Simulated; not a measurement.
**AlPH (quartet): one geometry, many settings at scale of all distances = 1.482**

Aim: run AlPH (quartet) at one geometry under a spread of methods and options, and see what each costs and gives.

The runs use an electronic-structure code, Gaussian basis; the settings change from run to run.

10 further runs of the same task are left out: 7 that didn't finish, 3 set aside as unsound or not needed.

**1. The geometry**

The geometry derives from a PBE0/def2-TZVP stationary point (not a proven minimum). All distances are scaled together.

3 atoms, charge 0, spin multiplicity 4.

Atoms are counted from 1 here; the program's logs count them from 0.

No contacts short enough for the rule that draws bonds.

As a file:

```csv
atom,x (Å),y (Å),z (Å)
Al1,0.0000,0.0516,1.9274
P2,0.0000,-0.1091,-1.6134
H3,0.0000,1.9716,-2.0163
```

**2. MP2 on ROHF/STO-3G**

File in.yaml:

```yaml
crystal:
  periodic: [false, false, false]
  atoms:
    - {symbol: Al, position_ang: [0.000000, 0.051637, 1.927433]}
    - {symbol: P, position_ang: [0.000000, -0.109141, -1.613390]}
    - {symbol: H, position_ang: [0.000000, 1.971605, -2.016332]}
basis:
  gaussian: {orbitals: STO-3G}
magnetization: {spin_polarized: false, initial_magnetization: 3}
correlation: {method: mp2, electrons: outside_noble_gas}
output: {forces: true}
```

Started as:

```
$ dft run in.yaml --threads 1 --pin off --events-out ev --progress --plain --max-ram 2393MiB
```

The log of the run:

```text
Functional definition: HF
  name "HF"
  cite "Fock, Z. Phys. 61, 126 (1930) doi:10.1007/BF01340294"
  parent pbe
  exchange = exact_x
  correlation = 0
194 factors; integrals over basis functions are off by at most 2.4e-5 eV
mean field evaluation 1: about -15675.7525 eV, gradient 7.8e0 eV
mean field evaluation 2: about -15675.7921 eV, gradient 7.8e0 eV
mean field evaluation 4: about -15677.3436 eV, gradient 8.9e0 eV
mean field evaluation 8: about -15678.2465 eV, gradient 1.2e-1 eV
mean field evaluation 16: about -15678.2444 eV, gradient 4.4e-2 eV
mean field evaluation 32: about -15678.2446 eV, gradient 1.2e-10 eV
mean field evaluation 64: about -15678.2446 eV, gradient 2.2e-2 eV
mean field evaluation 96: about -15678.2148 eV, gradient 2.0e-1 eV
mean field -15678.24462621 eV, -576.1648629175 hartree, gradient 5.3e-11 eV, S^2 3.750000; 11 other end points of the search recorded, 0 dependent functions left out
mean field evaluation 128: about -15676.6395 eV, gradient 2.4e0 eV
unrestricted determinant -15678.46648008 eV, -576.1730158966 hartree, S^2 4.2835
10 core orbitals not correlated: weight in the atoms' cores, before any rotation towards them, 1.000 or more for the frozen orbitals, at most 0.000 for the correlated occupied ones
reference -15678.24462621 eV, -576.1648629175 hartree; 6, 3 occupied and 3, 6 virtual orbitals, 194 factors
second order -1.41167492 eV of doubles, -0.03022129 eV of singles
the calculation of the forces begins
Total energy: -15679.68652243 eV, -576.2178516259 hartree
Atom 0 at     0.000000     0.051637     1.927433 Å, force    -0.000000    -0.010097    -0.114047 eV/Å
Atom 1 at     0.000000    -0.109141    -1.613390 Å, force     0.000000     4.994002    -0.842730 eV/Å
Atom 2 at     0.000000     1.971605    -2.016332 Å, force    -0.000000    -4.983905     0.956778 eV/Å
Dipole moment:    -0.000000    -0.202945     0.040974 e Å
```

It took 0.54 s on 1 thread of Arm Neoverse V1, shared host.

**3. NEVPT2(5,5)/cc-pVDZ**

Edit in.yaml of step 2 so:

```diff
@@ -7,5 +7,6 @@
 basis:
-  gaussian: {orbitals: STO-3G}
+  gaussian: {orbitals: cc-pVDZ}
 magnetization: {spin_polarized: false, initial_magnetization: 3}
-correlation: {method: mp2, electrons: outside_noble_gas}
-output: {forces: true}
+hamiltonian: {pseudopotentials: {relativity: none}}
+correlation: {method: sc_nevpt2, electrons: outside_noble_gas, active_space: {window: {electrons: 5, orbitals: 5}}}
+scf: {lower_state_search: full}
```

Launched as before.

The log of the run:

```text
Functional definition: HF
  name "HF"
  cite "Fock, Z. Phys. 61, 126 (1930) doi:10.1007/BF01340294"
  parent pbe
  exchange = exact_x
  correlation = 0
420 factors; integrals over basis functions are off by at most 1.5e-3 eV
mean field evaluation 1: about -15863.7862 eV, gradient 8.1e0 eV
mean field evaluation 2: about -15863.8281 eV, gradient 8.1e0 eV
mean field evaluation 4: about -15865.5256 eV, gradient 6.9e0 eV
mean field evaluation 8: about -15866.1064 eV, gradient 7.9e-1 eV
mean field evaluation 16: about -15866.1346 eV, gradient 1.4e-6 eV
mean field evaluation 32: about -15866.1508 eV, gradient 6.3e-4 eV
mean field evaluation 64: about -15866.1508 eV, gradient 2.9e-6 eV
mean field evaluation 96: about -15866.1412 eV, gradient 5.7e-1 eV
mean field evaluation 128: about -15866.1346 eV, gradient 7.5e-1 eV
mean field evaluation 160: about -15864.8328 eV, gradient 2.7e0 eV
mean field evaluation 192: about -15852.2877 eV, gradient 3.2e1 eV
mean field evaluation 224: about -15866.1346 eV, gradient 9.5e-7 eV
mean field evaluation 256: about -15854.1168 eV, gradient 3.2e1 eV
mean field evaluation 288: about -15866.1508 eV, gradient 2.2e-6 eV
mean field -15866.15079830 eV, -583.0702873741 hartree, gradient 1.4e-6 eV, S^2 3.750000; 18 other end points of the search recorded, 0 dependent functions left out
reference -15866.15079830 eV, -583.0702873741 hartree; 16, 13 occupied and 25, 28 virtual orbitals, 420 factors
state -15867.35452860 eV, -583.1145236468 hartree
state -15867.35452860 eV, -583.1145236468 hartree; corrected -15870.27121829 eV, -583.2217100161 hartree
Total energy: -15870.27121829 eV, -583.2217100161 hartree
```

Wall time 3.8 s (1 thread of Arm Neoverse V1, shared host).

From the report: 17 determinants; active occupations 1.81, 1.00, 1.00, 1.00, 0.19.

**4. NEVPT2(5,4)/6-31G**

File in.yaml:

```yaml
crystal:
  periodic: [false, false, false]
  atoms:
    - {symbol: Al, position_ang: [0.000000, 0.051637, 1.927433]}
    - {symbol: P, position_ang: [0.000000, -0.109141, -1.613390]}
    - {symbol: H, position_ang: [0.000000, 1.971605, -2.016332]}
basis:
  gaussian: {orbitals: 6-31G}
magnetization: {spin_polarized: false, initial_magnetization: 3}
correlation: {method: sc_nevpt2, electrons: valence, active_space: {window: {electrons: 5, orbitals: 4}, states: [{multiplicity: 4, weights: [1, 1, 0.5, 1]}]}}
scf: {lower_state_search: full}
```

The command is unchanged.

The log of the run:

```text
Functional definition: HF
  name "HF"
  cite "Fock, Z. Phys. 61, 126 (1930) doi:10.1007/BF01340294"
  parent pbe
  exchange = exact_x
  correlation = 0
552 factors; integrals over basis functions are off by at most 9.8e-8 eV
mean field evaluation 1: about -15862.6377 eV, gradient 7.2e0 eV
mean field evaluation 2: about -15862.6424 eV, gradient 7.2e0 eV
mean field evaluation 4: about -15864.3425 eV, gradient 6.1e0 eV
mean field evaluation 8: about -15864.9128 eV, gradient 2.0e-1 eV
mean field evaluation 16: about -15864.9137 eV, gradient 7.2e-2 eV
mean field evaluation 32: about -15864.9236 eV, gradient 5.8e-4 eV
mean field evaluation 64: about -15864.9234 eV, gradient 3.3e-2 eV
mean field evaluation 96: about -15864.9236 eV, gradient 1.1e-2 eV
mean field evaluation 128: about -15864.8903 eV, gradient 1.6e0 eV
mean field evaluation 160: about -15859.2382 eV, gradient 2.8e1 eV
mean field evaluation 192: about -15864.9236 eV, gradient 2.3e-6 eV
mean field evaluation 224: about -15862.1459 eV, gradient 1.0e-1 eV
mean field evaluation 256: about -15864.9107 eV, gradient 9.0e-1 eV
mean field evaluation 288: about -15864.9127 eV, gradient 5.9e-6 eV
mean field -15864.92360699 eV, -583.0251889253 hartree, gradient 2.6e-6 eV, S^2 3.750000; 18 other end points of the search recorded, 0 dependent functions left out
reference -15864.92360699 eV, -583.0251889253 hartree; 16, 13 occupied and 12, 15 virtual orbitals, 552 factors
state -15863.78442927 eV, -582.9833249162 hartree
state -15862.58729048 eV, -582.9393308772 hartree
state -15862.11834057 eV, -582.9220972860 hartree
state -15859.22796609 eV, -582.8158779829 hartree
state -15863.78442927 eV, -582.9833249162 hartree; corrected -15865.78346311 eV, -583.0567880550 hartree
state -15862.58729048 eV, -582.9393308772 hartree; corrected -15864.30462218 eV, -583.0024416532 hartree
state -15862.11834057 eV, -582.9220972860 hartree; corrected -15863.86214985 eV, -582.9861810951 hartree
state -15859.22796609 eV, -582.8158779829 hartree; corrected -15862.74734235 eV, -582.9452126752 hartree
Total energy: -15864.21900073 eV, -582.9992951231 hartree
```

It took 1.8 s on 1 thread of Arm Neoverse V1, shared host.

From the report: 3 determinants; active occupations (of the averaged states) 1.29, 1.29, 1.29, 1.14.

**5. NEVPT4(SD)(5,6)/6-31G***

File in.yaml:

```yaml
crystal:
  periodic: [false, false, false]
  atoms:
    - {symbol: Al, position_ang: [0.000000, 0.051637, 1.927433]}
    - {symbol: P, position_ang: [0.000000, -0.109141, -1.613390]}
    - {symbol: H, position_ang: [0.000000, 1.971605, -2.016332]}
basis:
  gaussian: {orbitals: "6-31G*"}
magnetization: {spin_polarized: false, initial_magnetization: 3}
correlation: {method: fic_nevpt4_sd, electrons: outside_noble_gas, active_space: {window: {electrons: 5, orbitals: 6}, states: [{multiplicity: 4, weights: [1, 1, 0.5, 0.5]}, {multiplicity: 6, weights: [1]}]}}
scf: {lower_state_search: off}
```

The command is unchanged.

The log of the run:

```text
Functional definition: HF
  name "HF"
  cite "Fock, Z. Phys. 61, 126 (1930) doi:10.1007/BF01340294"
  parent pbe
  exchange = exact_x
  correlation = 0
these checks for a lower state are left out or cut short: stability, starts, cluster_reference, orbital_swaps, neighbouring_geometries, increment
641 factors; integrals over basis functions are off by at most 1.3e-7 eV
mean field evaluation 1: about -15862.7590 eV, gradient 7.6e0 eV
mean field evaluation 2: about -15862.7847 eV, gradient 7.6e0 eV
mean field evaluation 4: about -15864.4794 eV, gradient 6.6e0 eV
mean field evaluation 8: about -15865.0646 eV, gradient 7.6e-1 eV
mean field evaluation 16: about -15865.0751 eV, gradient 6.5e-7 eV
mean field -15865.07508362 eV, -583.0307555888 hartree, gradient 6.9e-7 eV, S^2 3.750000; 0 other end points of the search recorded, 0 dependent functions left out
reference -15865.07508362 eV, -583.0307555888 hartree; 16, 13 occupied and 24, 27 virtual orbitals, 641 factors
state -15866.26830711 eV, -583.0746057434 hartree
state -15866.25516431 eV, -583.0741227545 hartree
state -15864.23450351 eV, -582.9998648396 hartree
state -15864.21753665 eV, -582.9992413189 hartree
state -15866.26830711 eV, -583.0746057434 hartree; corrected -15869.72477468 eV, -583.2016285836 hartree
state -15866.25516431 eV, -583.0741227545 hartree; corrected -15869.71043209 eV, -583.2011015032 hartree
state -15864.23450351 eV, -582.9998648396 hartree; corrected -15867.68346412 eV, -583.1266118042 hartree
state -15864.21753665 eV, -582.9992413189 hartree; corrected -15867.64414472 eV, -583.1251668428 hartree
state -15864.20094312 eV, -582.9986315182 hartree
state -15864.20094312 eV, -582.9986315182 hartree; corrected -15867.60140516 eV, -583.1235961933 hartree
Total energy: -15868.67510409 eV, -583.1630539009 hartree
Checks for a lower state left out: stability, starts, cluster_reference, orbital_swaps, neighbouring_geometries, increment
```

It took 3.1 s on 1 thread of Arm Neoverse V1, shared host.

From the report: 46 determinants; active occupations (of the averaged states) 1.40, 1.01, 1.00, 0.64, 0.58, 0.37.

**6. NEVPT2(3,9)/6-31G**

File in.yaml:

```yaml
crystal:
  periodic: [false, false, false]
  atoms:
    - {symbol: Al, position_ang: [0.000000, 0.051637, 1.927433]}
    - {symbol: P, position_ang: [0.000000, -0.109141, -1.613390]}
    - {symbol: H, position_ang: [0.000000, 1.971605, -2.016332]}
basis:
  gaussian: {orbitals: 6-31G, fitting: {mean_field: def2-universal-jkfit}}
magnetization: {spin_polarized: false, initial_magnetization: 3}
correlation: {method: sc_nevpt2, electrons: valence, active_space: {window: {electrons: 3, orbitals: 9}, states: [{multiplicity: 4, weights: [1, 1, 1]}]}}
output: {forces: true}
```

Launched as before.

The log of the run:

```text
Functional definition: HF
  name "HF"
  cite "Fock, Z. Phys. 61, 126 (1930) doi:10.1007/BF01340294"
  parent pbe
  exchange = exact_x
  correlation = 0
274 factors; integrals over basis functions are off by at most 1.4e-1 eV
mean field evaluation 1: about -15862.6410 eV, gradient 7.2e0 eV
mean field evaluation 2: about -15862.8178 eV, gradient 1.2e1 eV
mean field evaluation 4: about -15864.7182 eV, gradient 3.8e0 eV
mean field evaluation 8: about -15864.9126 eV, gradient 6.1e-4 eV
mean field evaluation 16: about -15864.9235 eV, gradient 9.7e-4 eV
mean field evaluation 32: about -15864.0403 eV, gradient 2.0e0 eV
mean field evaluation 64: about -15863.4932 eV, gradient 6.5e0 eV
mean field evaluation 96: about -15864.9235 eV, gradient 5.2e-9 eV
mean field -15864.92354323 eV, -583.0251865823 hartree, gradient 5.2e-9 eV, S^2 3.750000; 12 other end points of the search recorded, 0 dependent functions left out
reference -15864.92354323 eV, -583.0251865823 hartree; 16, 13 occupied and 12, 15 virtual orbitals, 274 factors
state -15864.96040809 eV, -583.0265413410 hartree
state -15864.94486781 eV, -583.0259702462 hartree
state -15864.53554976 eV, -583.0109280853 hartree
state -15864.96040809 eV, -583.0265413410 hartree; corrected -15866.40328357 eV, -583.0795660369 hartree
state -15864.94486781 eV, -583.0259702462 hartree; corrected -15866.37525376 eV, -583.0785359604 hartree
state -15864.53554976 eV, -583.0109280853 hartree; corrected -15865.98899843 eV, -583.0643413387 hartree
the calculation of the forces begins
Total energy: -15866.25584526 eV, -583.0741477787 hartree
Atom 0 at     0.000000     0.051637     1.927433 Å, force    -0.000000    -0.018800     0.284779 eV/Å
Atom 1 at     0.000000    -0.109141    -1.613390 Å, force     0.000000     3.140257    -0.835262 eV/Å
Atom 2 at     0.000000     1.971605    -2.016332 Å, force    -0.000000    -3.121458     0.550483 eV/Å
Dipole moment:    -0.000000    -0.080397    -0.034076 e Å
```

It took 2.8 s on 1 thread of Arm Neoverse V1, shared host.

From the report: 46 determinants; active occupations (of the averaged states) 1.00, 1.00, 0.33, 0.33, 0.33, 0.00, 0.00, 0.00, 0.00.

**7. BCCD(T)/6-31G**

File in.yaml:

```yaml
crystal:
  periodic: [false, false, false]
  atoms:
    - {symbol: Al, position_ang: [0.000000, 0.051637, 1.927433]}
    - {symbol: P, position_ang: [0.000000, -0.109141, -1.613390]}
    - {symbol: H, position_ang: [0.000000, 1.971605, -2.016332]}
basis:
  gaussian: {orbitals: 6-31G}
magnetization: {spin_polarized: false, initial_magnetization: 3}
hamiltonian: {xc: {name: B3LYP}}
correlation: {method: bccd_t, electrons: valence}
output: {forces: true}
```

Same command.

The log of the run:

```text
Functional definition: B3LYP
  name "B3LYP"
  cite "Stephens, Devlin, Chabalowski & Frisch, J. Phys. Chem. 98, 11623 (1994) doi:10.1021/j100096a001"
  cite "Becke, Phys. Rev. A 38, 3098 (1988) doi:10.1103/PhysRevA.38.3098"
  cite "Lee, Yang & Parr, Phys. Rev. B 37, 785 (1988) doi:10.1103/PhysRevB.37.785"
  cite "Vosko, Wilk & Nusair, Can. J. Phys. 58, 1200 (1980) doi:10.1139/p80-159"
  parameter a0 = 0.2
  parameter ax = 0.72
  parameter ac = 0.81
  exchange = (1 - a0 - ax)*slater_x + ax*b88_x + a0*exact_x
  correlation = (1 - ac)*vwn_rpa_c + ac*lyp_c
310 factors; integrals over basis functions are off by at most 2.2e-4 eV
mean field evaluation 1: about -15893.0586 eV, gradient 1.2e1 eV
mean field evaluation 2: about -15893.0791 eV, gradient 1.2e1 eV
mean field evaluation 4: about -15894.7114 eV, gradient 1.2e1 eV
mean field evaluation 8: about -15896.1103 eV, gradient 1.8e0 eV
mean field evaluation 16: about -15896.1485 eV, gradient 5.6e-3 eV
mean field evaluation 32: about -15896.2196 eV, gradient 1.2e-5 eV
mean field evaluation 64: about -15896.1896 eV, gradient 2.0e-1 eV
mean field evaluation 96: about -15896.2198 eV, gradient 1.8e-1 eV
mean field evaluation 128: about -15896.2194 eV, gradient 6.1e-2 eV
mean field -15896.21961783 eV, -584.1752961105 hartree, gradient 1.2e-6 eV, S^2 3.750000; 10 other end points of the search recorded, 0 dependent functions left out
mean field evaluation 160: about -15864.1298 eV, gradient 1.7e0 eV
mean field evaluation 192: about -15864.8732 eV, gradient 5.1e-1 eV
mean field evaluation 224: about -15864.9038 eV, gradient 5.8e-1 eV
mean field evaluation 256: about -15865.2092 eV, gradient 4.3e-1 eV
unrestricted determinant -15865.64371530 eV, -583.0516524177 hartree, S^2 4.3427
10 core orbitals not correlated: weight in the atoms' cores, before any rotation towards them, 1.000 or more for the frozen orbitals, at most 0.000 for the correlated occupied ones
reference -15864.51103211 eV, -583.0100270783 hartree; 6, 3 occupied and 12, 15 virtual orbitals, 310 factors
second order -1.78978041 eV of doubles, -0.23188660 eV of singles
cycle   1  -2.58757817 eV  change   -5.7e-1 eV  update   1.0e-1
cycle   2  -2.96829343 eV  change   -3.8e-1 eV  update   5.9e-2
cycle   3  -3.01723791 eV  change   -4.9e-2 eV  update   2.9e-2
cycle   4  -3.04207236 eV  change   -2.5e-2 eV  update   2.1e-2
cycle   5  -3.03373045 eV  change    8.3e-3 eV  update   1.0e-2
cycle   6  -3.03312273 eV  change    6.1e-4 eV  update   4.8e-3
cycle   7  -3.03318570 eV  change   -6.3e-5 eV  update   3.3e-3
cycle   8  -3.03351326 eV  change   -3.3e-4 eV  update   2.8e-3
cycle   9  -3.03378385 eV  change   -2.7e-4 eV  update   2.3e-3
cycle  10  -3.03319669 eV  change    5.9e-4 eV  update   1.5e-3
cycle  11  -3.03385127 eV  change   -6.5e-4 eV  update   9.5e-4
cycle  12  -3.03367041 eV  change    1.8e-4 eV  update   5.6e-4
cycle  13  -3.03360515 eV  change    6.5e-5 eV  update   3.0e-4
cycle  14  -3.03339211 eV  change    2.1e-4 eV  update   2.0e-4
cycle  15  -3.03342443 eV  change   -3.2e-5 eV  update   1.3e-4
cycle  16  -3.03356134 eV  change   -1.4e-4 eV  update   6.4e-5
cycle  17  -3.03360622 eV  change   -4.5e-5 eV  update   2.8e-5
cycle  18  -3.03362181 eV  change   -1.6e-5 eV  update   1.6e-5
cycle  19  -3.03362371 eV  change   -1.9e-6 eV  update   1.0e-5
cycle  20  -3.03363045 eV  change   -6.7e-6 eV  update   7.3e-6
cycle  21  -3.03363815 eV  change   -7.7e-6 eV  update   4.6e-6
cycle  22  -3.03364332 eV  change   -5.2e-6 eV  update   3.0e-6
cycle  23  -3.03364483 eV  change   -1.5e-6 eV  update   2.0e-6
cycle  24  -3.03364475 eV  change    7.5e-8 eV  update   1.4e-6
cycle  25  -3.03364538 eV  change   -6.2e-7 eV  update   1.1e-6
cycle  26  -3.03364592 eV  change   -5.4e-7 eV  update   8.9e-7
cycle  27  -3.03364589 eV  change    2.9e-8 eV  update   6.7e-7
cycle  28  -3.03364616 eV  change   -2.7e-7 eV  update   4.7e-7
cycle  29  -3.03364598 eV  change    1.8e-7 eV  update   2.9e-7
cycle  30  -3.03364580 eV  change    1.8e-7 eV  update   1.7e-7
cycle  31  -3.03364564 eV  change    1.6e-7 eV  update   1.2e-7
cycle  32  -3.03364564 eV  change   -3.6e-9 eV  update   9.1e-8
cycle  33  -3.03364568 eV  change   -4.1e-8 eV  update   8.0e-8
cycle  34  -3.03364571 eV  change   -2.5e-8 eV  update   5.9e-8
cycle  35  -3.03364564 eV  change    6.4e-8 eV  update   5.4e-8
cycle  36  -3.03364571 eV  change   -7.2e-8 eV  update   4.1e-8
cycle  37  -3.03364573 eV  change   -2.1e-8 eV  update   4.0e-8
cycle  38  -3.03364573 eV  change    8.1e-9 eV  update   2.7e-8
cycle  39  -3.03364570 eV  change    3.0e-8 eV  update   2.4e-8
perturbative correction -0.03220966 eV, -0.0011836832 hartree
the calculation of the forces begins
Total energy: -15867.57688747 eV, -583.1226951845 hartree
Atom 0 at     0.000000     0.051637     1.927433 Å, force    -0.000000    -0.014720     0.012728 eV/Å
Atom 1 at     0.000000    -0.109141    -1.613390 Å, force     0.000000     2.063871    -0.383519 eV/Å
Atom 2 at     0.000000     1.971605    -2.016332 Å, force    -0.000000    -2.049152     0.370791 eV/Å
Dipole moment:    -0.000000    -0.034090    -0.052246 e Å
```

Wall time 11 s (1 thread of Arm Neoverse V1, shared host).

From the report: correlation -3.0659 eV; largest double amplitude 0.17.

**8. All runs side by side**

Where basis and cores are those of an earlier FCI/6-31G run (-15867.6689 eV), and the state is the same kind, the miss against it is given.

```csv
level,correlated,functions,energy (eV),from FCI (meV),time
MP2 on ROHF/STO-3G,outside noble gas,19,-15679.6865,,0.54 s
"NEVPT2(5,5)/cc-pVDZ",outside noble gas,41,-15870.2712,,3.8 s
"NEVPT2(5,4)/6-31G (mean of several states)",valence,28,-15864.2190,,1.8 s
"NEVPT4(SD)(5,6)/6-31G* (mean of several states)",outside noble gas,40,-15868.6751,,3.1 s
"NEVPT2(3,9)/6-31G (mean of several states)",valence,28,-15866.2558,,2.8 s
BCCD(T)/6-31G (on B3LYP orbitals),valence,28,-15867.5769,92.0,11 s
```

**9. What came out**

| quantity | value |
| --- | --- |
| runs | 6 |
| quickest | MP2 on ROHF/STO-3G, 0.54 s |
| slowest | BCCD(T)/6-31G (on B3LYP orbitals), 11 s |

What this shows: Total energies in different bases, with other cores or another treatment of relativity can't be set against each other. BCCD(T)/6-31G (on B3LYP orbitals) took 19 times as long as MP2 on ROHF/STO-3G; the jobs differ in more than the method. Cores frozen from Kohn-Sham orbitals shift the total energy.
